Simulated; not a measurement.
Question: BeTe (zinc blende, F-43m) is relaxed with DFT-r²SCAN with PAW potentials. What lattice parameters of the conventional cell result?

Answer: a = 5.657 Å.

Question: Is it a metal or does it have a gap at this level?

Answer: A gap of 2.38 eV, indirect.

Measured, for comparison: gap (eV) 2.80 [temperature not stated; as given in arXiv:1807.05623] against 2.38; a (Å) 5.626 [temperature not stated; as given in Fabio Bernardini, Maria Peressi, Vincenzo Fiorentini, Physical review. B, Condensed matter (2000), arXiv:cond-mat/0007180] against 5.657. The calculation is for a static lattice.

Symmetry was held in the r²SCAN relaxation; of distortions, only those at the zone centre were tested. Scalar-relativistic: spin–orbit coupling is off unless named, which matters more the heavier the elements.

Potentials: the later of the program's two PAW sets.
